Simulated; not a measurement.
With the unnamed program at the PBE level (PAW), AlN in the zinc blende structure (F-43m) relaxes to a = 4.403 Å. Al has 4 nearest neighbours from 1.91 Å (tetrahedral); N has 4 nearest neighbours from 1.91 Å (tetrahedral). Against the elements it lies at -1.34 eV/atom, with no fitted shifts.

The Kohn–Sham gap is 3.31 eV (indirect). The valence maximum lies at Γ and the conduction minimum at X (3 equivalent valleys). Electrons at the band edge weigh 0.33, 0.33, 0.53 mₑ (principal values).

An equation-of-state fit gives a bulk modulus of 193 GPa.

Measured, for comparison: gap (eV) 5.34 [temperature not stated; as given in Daiki Deguchi, Kazunori Sato, Hiori Kino et al., Japanese Journal of Applied Physics (2016), arXiv:1512.06930] against 3.31. The calculation is for a static lattice.

Symmetry was held in the PBE relaxation. The references are the lowest solids computed at this level, not always the standard phases (solids in place of the gases).

Potentials: the earlier of the program's two PAW sets.
